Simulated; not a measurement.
## Ta, first-principles data

Ta (bcc (W type), Im-3m), a = b = c = 3.286 Å, α = β = γ = 90.00°; the cell used has 1 atom.

Space group Im-3m (No. 229), bcc (W type); conventional cell a = 3.2857 Å, b = 3.2857 Å, c = 3.2857 Å, α = 90.00°, β = 90.00°, γ = 90.00°.

Method: the unnamed program at the PBE+D3(BJ) level (PAW). Structure relaxed to zero pressure with the same functional. Other levels are named where they apply.

Cell and energy:

| Property | Value |
|---|---|
| Volume per atom | 17.74 Å³ |
| Density | 16.94 g/cm³ |

Electronic structure:

| Property | Value |
|---|---|
| Electronic character | metallic (no gap) |
| Density of states at the Fermi level | 1.3 states/eV per atom (mean over ±0.08 eV) |

Measured values beside these (the calculation is for a static lattice, so differences also hold thermal and zero-point effects unless the basis says static lattice):

| quantity | measured | PBE+D3(BJ) | basis and source |
|---|---|---|---|
| a (Å) | 3.299 | 3.286 | static lattice; 0 K; static lattice: zero-point anharmonic expansion removed; as given in Daniel Mejia-Rodriguez, S. B. Trickey, Physical review. B. (2018), arXiv:1807.09216 |

The PBE+D3(BJ) relaxation kept the symmetry of its start. The run is not spin-polarised. The pairwise dispersion correction was not fitted to metals. Spin–orbit coupling is left out wherever it is not named.

Potentials: the earlier of the program's two PAW sets.
